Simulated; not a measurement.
# CHSi (doublet): correlated methods under varied settings at distance C2–H3 = 1.501 Å, part 2 of 2

Gaussian basis; the settings change from run to run. The steps go on from the part before.

## (7) MP2 on ROHF/cc-pVDZ

Input file in.yaml:

```yaml
crystal:
  periodic: [false, false, false]
  atoms:
    - {symbol: Si, position_ang: [0.000000, 0.000000, 1.621967]}
    - {symbol: C, position_ang: [0.000000, 0.000000, -0.060484]}
    - {symbol: H, position_ang: [0.000000, 0.000000, -1.561484]}
basis:
  gaussian: {orbitals: cc-pVDZ}
magnetization: {spin_polarized: false, initial_magnetization: 1}
correlation: {method: mp2, electrons: outside_noble_gas}
accuracy: high
```

Launch:

```console
> dft run in.yaml --threads 1 --pin off --events-out ev --progress --plain --max-ram 2393MiB
```

Output:

```text
Functional definition: HF
  name "HF"
  cite "Fock, Z. Phys. 61, 126 (1930) doi:10.1007/BF01340294"
  parent pbe
  exchange = exact_x
  correlation = 0
723 factors; integrals over basis functions are off by at most 3.2e-9 eV
mean field evaluation 1: about -8902.2982 eV, gradient 1.3e1 eV
mean field evaluation 2: about -8902.3075 eV, gradient 1.3e1 eV
mean field evaluation 4: about -8903.0590 eV, gradient 3.0e0 eV
mean field evaluation 8: about -8903.1107 eV, gradient 5.4e-3 eV
mean field evaluation 16: about -8898.7986 eV, gradient 1.9e1 eV
mean field evaluation 32: about -8903.1107 eV, gradient 2.7e-3 eV
mean field evaluation 64: about -8903.0977 eV, gradient 2.5e-1 eV
mean field -8903.11069582 eV, -327.1832833261 hartree, gradient 5.7e-8 eV, S^2 0.750000; 4 other end points of the search recorded, 0 dependent functions left out
mean field evaluation 96: about -8903.3972 eV, gradient 3.4e-1 eV
6 core orbitals not correlated: weight in the atoms' cores, before any rotation towards them, 1.000 or more for the frozen orbitals, at most 0.000 for the correlated occupied ones
reference -8903.11069582 eV, -327.1832833261 hartree; 5, 4 occupied and 26, 27 virtual orbitals, 723 factors
second order -5.34725713 eV of doubles, -0.04717332 eV of singles
Total energy: -8908.50512627 eV, -327.3815249887 hartree
```

Run time: 1.1 s. Hardware: 1 thread of Arm Neoverse V1, shared host.

## (8) NEVPT4(SD)(1,6)/cc-pVDZ

Changes to in.yaml since step 7:

```diff
@@ -9,3 +9,2 @@
 magnetization: {spin_polarized: false, initial_magnetization: 1}
-correlation: {method: mp2, electrons: outside_noble_gas}
-accuracy: high
+correlation: {method: fic_nevpt4_sd, electrons: outside_noble_gas, active_space: {window: {electrons: 1, orbitals: 6}, states: [{multiplicity: 2, weights: [0.5, 0.5]}], root: 0}}
```

Launched as before.

Output:

```text
Functional definition: HF
  name "HF"
  cite "Fock, Z. Phys. 61, 126 (1930) doi:10.1007/BF01340294"
  parent pbe
  exchange = exact_x
  correlation = 0
667 factors; integrals over basis functions are off by at most 1.9e-7 eV
mean field evaluation 1: about -8902.3053 eV, gradient 1.3e1 eV
mean field evaluation 2: about -8902.3087 eV, gradient 1.3e1 eV
mean field evaluation 4: about -8903.0591 eV, gradient 3.0e0 eV
mean field evaluation 8: about -8903.1107 eV, gradient 5.5e-3 eV
mean field evaluation 16: about -8900.5506 eV, gradient 1.7e-2 eV
mean field evaluation 32: about -8901.4973 eV, gradient 3.2e0 eV
mean field -8903.11069578 eV, -327.1832833246 hartree, gradient 7.3e-6 eV, S^2 0.750000; 4 other end points of the search recorded, 0 dependent functions left out
reference -8903.11069578 eV, -327.1832833246 hartree; 11, 10 occupied and 26, 27 virtual orbitals, 667 factors
state -8902.95869245 eV, -327.1776973054 hartree
state -8898.59404729 eV, -327.0172995543 hartree
state -8902.95869245 eV, -327.1776973054 hartree; corrected -8909.40048311 eV, -327.4144287458 hartree
state -8898.59404729 eV, -327.0172995543 hartree; corrected -8904.40978686 eV, -327.2310240416 hartree
WARN: 4 active orbitals are nearly empty or full. The corrections depend on them more than the energy does, and are more stable in an active space without them
Total energy: -8909.40048311 eV, -327.4144287458 hartree
```

Run time: 2 s. Hardware: 1 thread of Arm Neoverse V1, shared host.

From the report: 2 determinants; active occupations (of the averaged states) 0.50, 0.50, 0.00, 0.00, 0.00, 0.00. The report marks this result as in doubt.

## (9) MRCISD+Q(relaxed)(3,7)/6-31G*

Input file in.yaml:

```yaml
crystal:
  periodic: [false, false, false]
  atoms:
    - {symbol: Si, position_ang: [0.000000, 0.000000, 1.621967]}
    - {symbol: C, position_ang: [0.000000, 0.000000, -0.060484]}
    - {symbol: H, position_ang: [0.000000, 0.000000, -1.561484]}
basis:
  gaussian: {orbitals: "6-31G*"}
magnetization: {spin_polarized: false, initial_magnetization: 1}
correlation: {method: fic_mrcisd_q_relaxed, electrons: valence, active_space: {window: {electrons: 3, orbitals: 7}}}
accuracy: high
```

Launched as before.

Output:

```text
Functional definition: HF
  name "HF"
  cite "Fock, Z. Phys. 61, 126 (1930) doi:10.1007/BF01340294"
  parent pbe
  exchange = exact_x
  correlation = 0
655 factors; integrals over basis functions are off by at most 3.7e-9 eV
mean field evaluation 1: about -8901.7659 eV, gradient 1.2e1 eV
mean field evaluation 2: about -8901.7851 eV, gradient 1.2e1 eV
mean field evaluation 4: about -8902.3993 eV, gradient 3.2e0 eV
mean field evaluation 8: about -8902.4488 eV, gradient 3.1e-1 eV
mean field evaluation 16: about -8902.4509 eV, gradient 3.7e-7 eV
mean field evaluation 32: about -8899.8946 eV, gradient 1.4e-8 eV
mean field evaluation 64: about -8899.8946 eV, gradient 4.1e-5 eV
mean field -8902.45094100 eV, -327.1590377839 hartree, gradient 2.8e-8 eV, S^2 0.750000; 6 other end points of the search recorded, 0 dependent functions left out
reference -8902.45094100 eV, -327.1590377839 hartree; 11, 10 occupied and 25, 26 virtual orbitals, 655 factors
state -8903.65701645 eV, -327.2033602392 hartree
contracted CI cycle   1: correlation 0.00000000 eV, 0.0000000000 hartree, residual 1.66e1 eV
contracted CI cycle   2: correlation -4.22359428 eV, -0.1552142268 hartree, residual 4.18e0 eV
contracted CI cycle   3: correlation -4.53693585 eV, -0.1667293174 hartree, residual 1.91e0 eV
contracted CI cycle   4: correlation -4.60024032 eV, -0.1690557135 hartree, residual 1.10e0 eV
contracted CI cycle   5: correlation -4.62227465 eV, -0.1698654602 hartree, residual 4.87e-1 eV
contracted CI cycle   6: correlation -4.62631099 eV, -0.1700137930 hartree, residual 2.08e-1 eV
contracted CI cycle   7: correlation -4.62711391 eV, -0.1700432999 hartree, residual 1.01e-1 eV
contracted CI cycle   8: correlation -4.62731282 eV, -0.1700506097 hartree, residual 4.83e-2 eV
contracted CI cycle   9: correlation -4.62735967 eV, -0.1700523315 hartree, residual 2.30e-2 eV
contracted CI cycle  10: correlation -4.62736937 eV, -0.1700526879 hartree, residual 1.02e-2 eV
contracted CI cycle  11: correlation -4.62737125 eV, -0.1700527569 hartree, residual 4.48e-3 eV
contracted CI cycle  12: correlation -4.62737162 eV, -0.1700527704 hartree, residual 1.85e-3 eV
contracted CI cycle  13: correlation -4.62737168 eV, -0.1700527725 hartree, residual 9.91e-4 eV
contracted CI cycle  14: correlation -4.62737169 eV, -0.1700527731 hartree, residual 4.86e-4 eV
contracted CI cycle  15: correlation -4.62737170 eV, -0.1700527733 hartree, residual 2.20e-4 eV
contracted CI cycle  16: correlation -4.62737170 eV, -0.1700527734 hartree, residual 9.63e-5 eV
contracted CI cycle  17: correlation -4.62737170 eV, -0.1700527734 hartree, residual 3.81e-5 eV
contracted CI cycle  18: correlation -4.62737170 eV, -0.1700527734 hartree, residual 1.70e-5 eV
contracted CI cycle  19: correlation -4.62737170 eV, -0.1700527734 hartree, residual 7.86e-6 eV
contracted CI cycle  20: correlation -4.62737170 eV, -0.1700527734 hartree, residual 3.39e-6 eV
state -8903.65701645 eV, -327.2033602392 hartree; corrected -8908.78268486 eV, -327.3917250787 hartree
state -8903.35325098 eV, -327.1921970641 hartree
contracted CI cycle   1: correlation 0.00000000 eV, 0.0000000000 hartree, residual 1.73e1 eV
contracted CI cycle   2: correlation -4.44992414 eV, -0.1635316958 hartree, residual 3.61e0 eV
contracted CI cycle   3: correlation -4.73795533 eV, -0.1741166469 hartree, residual 1.43e0 eV
contracted CI cycle   4: correlation -4.78710247 eV, -0.1759227709 hartree, residual 6.65e-1 eV
contracted CI cycle   5: correlation -4.79743968 eV, -0.1763026565 hartree, residual 3.12e-1 eV
contracted CI cycle   6: correlation -4.80000617 eV, -0.1763969732 hartree, residual 1.67e-1 eV
contracted CI cycle   7: correlation -4.80062905 eV, -0.1764198638 hartree, residual 7.33e-2 eV
contracted CI cycle   8: correlation -4.80075059 eV, -0.1764243302 hartree, residual 2.76e-2 eV
contracted CI cycle   9: correlation -4.80076722 eV, -0.1764249411 hartree, residual 1.11e-2 eV
contracted CI cycle  10: correlation -4.80077011 eV, -0.1764250475 hartree, residual 4.52e-3 eV
contracted CI cycle  11: correlation -4.80077058 eV, -0.1764250648 hartree, residual 1.84e-3 eV
contracted CI cycle  12: correlation -4.80077065 eV, -0.1764250674 hartree, residual 7.15e-4 eV
contracted CI cycle  13: correlation -4.80077066 eV, -0.1764250678 hartree, residual 3.25e-4 eV
contracted CI cycle  14: correlation -4.80077067 eV, -0.1764250679 hartree, residual 1.64e-4 eV
contracted CI cycle  15: correlation -4.80077067 eV, -0.1764250679 hartree, residual 8.08e-5 eV
contracted CI cycle  16: correlation -4.80077067 eV, -0.1764250680 hartree, residual 4.23e-5 eV
contracted CI cycle  17: correlation -4.80077067 eV, -0.1764250680 hartree, residual 2.16e-5 eV
contracted CI cycle  18: correlation -4.80077067 eV, -0.1764250680 hartree, residual 9.75e-6 eV
contracted CI cycle  19: correlation -4.80077067 eV, -0.1764250680 hartree, residual 3.64e-6 eV
contracted CI cycle  20: correlation -4.80077067 eV, -0.1764250680 hartree, residual 1.35e-6 eV
contracted CI cycle  21: correlation -4.80077067 eV, -0.1764250680 hartree, residual 5.44e-7 eV
state -8903.35325098 eV, -327.1921970641 hartree; corrected -8908.70728934 eV, -327.3889543446 hartree
state -8903.65701645 eV, -327.2033602392 hartree; corrected -8908.78268486 eV, -327.3917250787 hartree
Total energy: -8908.78268486 eV, -327.3917250787 hartree
```

Run time: 8 s. Hardware: 1 thread of Arm Neoverse V1, shared host.

From the report: 75 determinants; active occupations 1.90, 0.98, 0.09, 0.02, 0.00, 0.00, 0.00.

## (10) NEVPT2(3,8)/cc-pVDZ

Input file in.yaml:

```yaml
crystal:
  periodic: [false, false, false]
  atoms:
    - {symbol: Si, position_ang: [0.000000, 0.000000, 1.621967]}
    - {symbol: C, position_ang: [0.000000, 0.000000, -0.060484]}
    - {symbol: H, position_ang: [0.000000, 0.000000, -1.561484]}
basis:
  gaussian: {orbitals: cc-pVDZ}
magnetization: {spin_polarized: false, initial_magnetization: 1}
correlation: {method: sc_nevpt2, electrons: outside_noble_gas, active_space: {window: {electrons: 3, orbitals: 8}}}
scf: {lower_state_search: light}
```

Launched as before.

Output:

```text
Functional definition: HF
  name "HF"
  cite "Fock, Z. Phys. 61, 126 (1930) doi:10.1007/BF01340294"
  parent pbe
  exchange = exact_x
  correlation = 0
362 factors; integrals over basis functions are off by at most 1.3e-3 eV
mean field evaluation 1: about -8902.3055 eV, gradient 1.3e1 eV
mean field evaluation 2: about -8902.3087 eV, gradient 1.3e1 eV
mean field evaluation 4: about -8903.0590 eV, gradient 3.0e0 eV
mean field evaluation 8: about -8903.1107 eV, gradient 5.5e-3 eV
mean field evaluation 16: about -8900.5505 eV, gradient 1.6e-2 eV
mean field evaluation 32: about -8903.0912 eV, gradient 1.0e0 eV
mean field -8903.11065600 eV, -327.1832818627 hartree, gradient 7.2e-6 eV, S^2 0.750000; 4 other end points of the search recorded, 0 dependent functions left out
reference -8903.11065600 eV, -327.1832818627 hartree; 11, 10 occupied and 26, 27 virtual orbitals, 362 factors
state -8904.37004580 eV, -327.2295635843 hartree
state -8904.37004580 eV, -327.2295635843 hartree; corrected -8908.51337554 eV, -327.3818281438 hartree
state -8904.36466303 eV, -327.2293657712 hartree
state -8904.36466303 eV, -327.2293657712 hartree; corrected -8908.52194506 eV, -327.3821430680 hartree
state -8904.36466303 eV, -327.2293657712 hartree; corrected -8908.52194506 eV, -327.3821430680 hartree
state -8904.10811468 eV, -327.2199377934 hartree
state -8904.10811468 eV, -327.2199377934 hartree; corrected -8908.49203938 eV, -327.3810440546 hartree
state -8904.36466303 eV, -327.2293657712 hartree; corrected -8908.52194506 eV, -327.3821430680 hartree
WARN: the results are in doubt because another end's mean lies 0.005 eV lower, and its corrected mean 0.009 eV higher
Total energy: -8908.52194506 eV, -327.3821430680 hartree
In doubt: another end's mean lies 0.005 eV lower, and its corrected mean 0.009 eV higher
```

Wall time 6 s (1 thread of Arm Neoverse V1, shared host).

From the report: 120 determinants; active occupations 1.91, 0.98, 0.09, 0.02, 0.00, 0.00, 0.00, 0.00. The program marks this result as in doubt; its last lines say why.

## (11) The runs in one table

Where basis and cores are those of an earlier RCCSDT(Q)/cc-pVDZ run (-8909.7028 eV), and the state is the same kind, the miss against it is given. † marks a result that the program doubts.

```csv
level,correlated,functions,energy (eV),from RCCSDT(Q) (meV),time
HF/cc-pVDZ,,37,-8903.3964,6306.4,0.78 s
"NEVPT2(1,6)/6-31G (beside a point charge) †",outside noble gas,24,-8905.1326,,0.69 s
"MRCISD+Q(7,7)/6-31G",all,24,-8906.0706,,3 s
CCSD(T)/6-31G (on PBE orbitals),outside noble gas,24,-8905.8423,,4.5 s
CISD/STO-3G,outside noble gas,15,-8801.4454,,0.15 s
MP2 on ROHF/cc-pVDZ,outside noble gas,37,-8908.5051,1197.6,1.1 s
"NEVPT4(SD)(1,6)/cc-pVDZ (lowest root of an average) †",outside noble gas,37,-8909.4005,,2 s
"MRCISD+Q(relaxed)(3,7)/6-31G*",valence,36,-8908.7827,,8 s
"NEVPT2(3,8)/cc-pVDZ †",outside noble gas,37,-8908.5219,1180.8,6 s
```

## (12) Summary of results

The summary covers parts 1 to 2.

| quantity | value |
| --- | --- |
| runs | 9 |
| quickest | CISD/STO-3G, 0.15 s |
| slowest | MRCISD+Q(relaxed)(3,7)/6-31G*, 8 s |

**Reading.** Total energies in different bases, with other cores or another treatment of relativity can't be set against each other. MRCISD+Q(relaxed)(3,7)/6-31G* took 54 times as long as CISD/STO-3G; the jobs differ in more than the method. Among the correlated runs with a miss given, it spans +1181 to +1198 meV. Hartree-Fock, CASSCF and CASCI lack dynamic correlation by design.
